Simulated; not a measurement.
**H₃O (doublet): correlated methods under varied settings at distance H1–H2 along a hydrogen transfer = 0.890 Å**

What do other methods and options give for H₃O (doublet) at this geometry, and how long do they take?

Method: the settings change from run to run; program: unnamed code, Gaussian basis.

5 further runs of the same task are left out: 4 that didn't finish, 1 set aside as unsound or not needed.

**1. The geometry**

The geometry derives from fragments relaxed apart (PBE0/def2-TZVP) and kept rigid, so it is no stationary point. A hydrogen atom is moved between rigid fragments.

4 atoms, charge 0, spin multiplicity 2.

Atoms are counted from 1 here; the program's logs count them from 0.

Bond lengths: O3–H4 0.973 Å.

**2. CCSD on UHF/6-31G**

in.yaml reads:

```yaml
crystal:
  periodic: [false, false, false]
  atoms:
    - {symbol: H, position_ang: [-2.064024, 0.049803, 0.000000]}
    - {symbol: H, position_ang: [-1.174024, 0.049803, 0.000000]}
    - {symbol: O, position_ang: [0.176976, 0.049803, 0.000000]}
    - {symbol: H, position_ang: [0.428835, -0.890147, 0.000000]}
basis:
  gaussian: {orbitals: 6-31G}
magnetization: {spin_polarized: true, initial_magnetization: 1}
correlation: {method: ccsd, electrons: valence}
output: {forces: true}
```

The run is started by

```
$ dft run in.yaml --threads 1 --pin off --events-out ev --progress --plain --max-ram 2393MiB
```

Output (excerpt; [...] marks lines left out):

```text
Functional definition: HF
  name "HF"
  cite "Fock, Z. Phys. 61, 126 (1930) doi:10.1007/BF01340294"
  parent pbe
[...]
171 factors; integrals over basis functions are off by at most 9.2e-4 eV
[...]
mean field -2080.38149802 eV, -76.4526099190 hartree, gradient 1.3e-6 eV, S^2 0.789872; 6 other end points of the search recorded, 0 dependent functions left out
determinant -2080.38149802 eV, -76.4526099190 hartree, with singles and doubles -2084.07289989 eV, -76.5882664356 hartree
determinant -2079.80565446 eV, -76.4314480585 hartree, with singles and doubles -2083.17614811 eV, -76.5553114155 hartree
1 core orbitals not correlated: weight in the atoms' cores, before any rotation towards them, 1.000 or more for the frozen orbitals, at most 0.000 for the correlated occupied ones
reference -2080.38149802 eV, -76.4526099190 hartree; 5, 4 occupied and 9, 10 virtual orbitals, 171 factors
second order -3.17548841 eV of doubles, -0.00000000 eV of singles
cycle   1  -3.69127144 eV  change    1.3e-4 eV  update   1.3e-3
[...]
cycle  10  -3.69232248 eV  change    3.8e-7 eV  update   3.0e-7
[...]
Total energy: -2084.07382050 eV, -76.5883002673 hartree
Atom 0 at    -2.064024     0.049803     0.000000 Å, force     1.091627    -0.143996     0.000000 eV/Å
Atom 1 at    -1.174024     0.049803     0.000000 Å, force    -1.526298     0.123191    -0.000000 eV/Å
Atom 2 at     0.176976     0.049803     0.000000 Å, force     0.335815     1.010175     0.000000 eV/Å
Atom 3 at     0.428835    -0.890147     0.000000 Å, force     0.098856    -0.989370     0.000000 eV/Å
Dipole moment:    -0.020821    -0.404034     0.000000 e Å
```

It took 0.36 s on 1 thread of Arm Neoverse V1, shared host.

From the report: ⟨S²⟩ of the determinant 0.790 (pure doublet: 0.75); correlation -3.6923 eV; T1 0.025; largest double amplitude 0.08.

**3. CCSD on UHF/6-31G**

Changes to in.yaml since step 2:

```diff
@@ -11,2 +11 @@
 correlation: {method: ccsd, electrons: valence}
-output: {forces: true}
```

Launched as before.

Output (excerpt; [...] marks lines left out):

```text
Functional definition: HF
  name "HF"
  cite "Fock, Z. Phys. 61, 126 (1930) doi:10.1007/BF01340294"
  parent pbe
[...]
171 factors; integrals over basis functions are off by at most 9.2e-4 eV
[...]
mean field -2080.38149802 eV, -76.4526099190 hartree, gradient 1.3e-6 eV, S^2 0.789872; 6 other end points of the search recorded, 0 dependent functions left out
determinant -2080.38149802 eV, -76.4526099190 hartree, with singles and doubles -2084.07289989 eV, -76.5882664356 hartree
determinant -2079.80565446 eV, -76.4314480585 hartree, with singles and doubles -2083.17614811 eV, -76.5553114155 hartree
1 core orbitals not correlated: weight in the atoms' cores, before any rotation towards them, 1.000 or more for the frozen orbitals, at most 0.000 for the correlated occupied ones
reference -2080.38149802 eV, -76.4526099190 hartree; 5, 4 occupied and 9, 10 virtual orbitals, 171 factors
second order -3.17548841 eV of doubles, -0.00000000 eV of singles
cycle   1  -3.69127144 eV  change    1.3e-4 eV  update   1.3e-3
[...]
cycle   7  -3.69233047 eV  change   -1.0e-5 eV  update   4.9e-6
Total energy: -2084.07382849 eV, -76.5883005609 hartree
```

It took 0.33 s on 1 thread of Arm Neoverse V1, shared host.

From the report: ⟨S²⟩ of the determinant 0.790 (pure doublet: 0.75); correlation -3.6923 eV; T1 0.025; largest double amplitude 0.08.

**4. CCSDT(Q)/B on ROHF/6-31G***

Changes to in.yaml since step 3:

```diff
@@ -8,4 +8,5 @@
 basis:
-  gaussian: {orbitals: 6-31G}
-magnetization: {spin_polarized: true, initial_magnetization: 1}
-correlation: {method: ccsd, electrons: valence}
+  gaussian: {orbitals: "6-31G*"}
+magnetization: {spin_polarized: false, initial_magnetization: 1}
+correlation: {method: ccsdt_q_b, electrons: outside_noble_gas}
+scf: {lower_state_search: off}
```

The command is unchanged.

Output (excerpt; [...] marks lines left out):

```text
Functional definition: HF
  name "HF"
  cite "Fock, Z. Phys. 61, 126 (1930) doi:10.1007/BF01340294"
  parent pbe
[...]
343 factors; integrals over basis functions are off by at most 1.0e-7 eV
[...]
mean field -2080.60219232 eV, -76.4607202850 hartree, gradient 7.7e-6 eV, S^2 0.750000; 0 other end points of the search recorded, 0 dependent functions left out
1 core orbitals not correlated: weight in the atoms' cores, before any rotation towards them, 1.000 or more for the frozen orbitals, at most 0.000 for the correlated occupied ones
reference -2080.60219232 eV, -76.4607202850 hartree; 5, 4 occupied and 15, 16 virtual orbitals, 343 factors
second order -4.73557853 eV of doubles, -0.12679371 eV of singles
cycle   1  -5.21522198 eV  change   -3.5e-1 eV  update   7.3e-2
[...]
cycle  17  -5.63898599 eV  change    1.7e-7 eV  update   1.9e-7
perturbative correction -0.01187734 eV, -0.0004364842 hartree
Total energy: -2086.25305565 eV, -76.6683856821 hartree
Checks for a lower state left out: stability, starts, cluster_reference, orbital_swaps, neighbouring_geometries, increment
```

Wall time 2.9 s (1 thread of Arm Neoverse V1, shared host).

From the report: correlation -5.6509 eV; T1 0.047; largest double amplitude 0.09.

**5. CCSDT(Q)/6-31G**

Changes to in.yaml since step 4:

```diff
@@ -8,5 +8,7 @@
 basis:
-  gaussian: {orbitals: "6-31G*"}
-magnetization: {spin_polarized: false, initial_magnetization: 1}
-correlation: {method: ccsdt_q_b, electrons: outside_noble_gas}
+  gaussian: {orbitals: 6-31G}
+magnetization: {spin_polarized: true, initial_magnetization: 1}
+hamiltonian: {xc: {name: r2SCAN}}
+correlation: {method: ccsdt_q, electrons: valence}
 scf: {lower_state_search: off}
+output: {forces: true}
```

Same command.

Output (excerpt; [...] marks lines left out):

```text
Functional definition: r2SCAN
  name "r2SCAN"
  cite "Furness, Kaplan, Ning, Perdew & Sun, J. Phys. Chem. Lett. 11, 8208 (2020) doi:10.1021/acs.jpclett.0c02405"
  cite "Furness, Kaplan, Ning, Perdew & Sun, J. Phys. Chem. Lett. 11, 9248 (2020) doi:10.1021/acs.jpclett.0c03077"
  parent r2scan
[...]
269 factors; integrals over basis functions are off by at most 2.2e-8 eV
[...]
mean field -2090.69053899 eV, -76.8314601870 hartree, gradient 5.7e-6 eV, S^2 0.760517; 0 other end points of the search recorded, 0 dependent functions left out
1 core orbitals not correlated: weight in the atoms' cores, before any rotation towards them, 1.000 or more for the frozen orbitals, at most 0.000 for the correlated occupied ones
reference -2080.02751343 eV, -76.4396012252 hartree; 5, 4 occupied and 9, 10 virtual orbitals, 269 factors
second order -3.60325422 eV of doubles, -0.18541839 eV of singles
cycle   1  -3.81271313 eV  change   -2.2e-2 eV  update   5.1e-2
[...]
cycle  16  -4.07627812 eV  change   -1.1e-7 eV  update   2.0e-7
perturbative correction -0.01120294 eV, -0.0004117005 hartree
[...]
Total energy: -2084.11499449 eV, -76.5898133836 hartree
Atom 0 at    -2.064024     0.049803     0.000000 Å, force     1.034541    -0.144751     0.000000 eV/Å
Atom 1 at    -1.174024     0.049803     0.000000 Å, force    -1.414667     0.123385     0.000000 eV/Å
Atom 2 at     0.176976     0.049803     0.000000 Å, force     0.265667     1.074648    -0.000000 eV/Å
Atom 3 at     0.428835    -0.890147     0.000000 Å, force     0.114459    -1.053283    -0.000000 eV/Å
Dipole moment:    -0.023619    -0.401888    -0.000000 e Å
Checks for a lower state left out: starts, cluster_reference, orbital_swaps, neighbouring_geometries, increment
```

Run time: 9.5 s. Hardware: 1 thread of Arm Neoverse V1, shared host.

From the report: ⟨S²⟩ of the determinant 0.761 (pure doublet: 0.75); correlation -4.0875 eV; T1 0.016; largest double amplitude 0.08. The orbitals are Kohn-Sham ones, so correlation energy and T1 don't compare with those on Hartree-Fock orbitals.

**6. All runs side by side**

Where basis and cores are those of an earlier FCI/6-31G run (-2084.1252 eV), and the state is the same kind, the miss against it is given.

| level | correlated | functions | energy (eV) | from FCI (meV) | time |
| --- | --- | --- | --- | --- | --- |
| CCSD on UHF/6-31G | valence | 15 | -2084.0738 | 51.4 | 0.36 s |
| CCSD on UHF/6-31G | valence | 15 | -2084.0738 | 51.4 | 0.33 s |
| CCSDT(Q)/B on ROHF/6-31G* | outside noble gas | 21 | -2086.2531 |  | 2.9 s |
| CCSDT(Q)/6-31G (on r2SCAN orbitals) | valence | 15 | -2084.1150 | 10.2 | 9.5 s |

**7. Outcome**

| quantity | value |
| --- | --- |
| runs | 4 |
| quickest | CCSD on UHF/6-31G, 0.33 s |
| slowest | CCSDT(Q)/6-31G (on r2SCAN orbitals), 9.5 s |

In words: Total energies in different bases, with other cores or another treatment of relativity can't be set against each other. CCSDT(Q)/6-31G (on r2SCAN orbitals) took 29 times as long as CCSD on UHF/6-31G; the jobs differ in more than the method. Among the correlated runs with a miss given, it spans +10 to +51 meV. Cores frozen from Kohn-Sham orbitals shift the total energy.
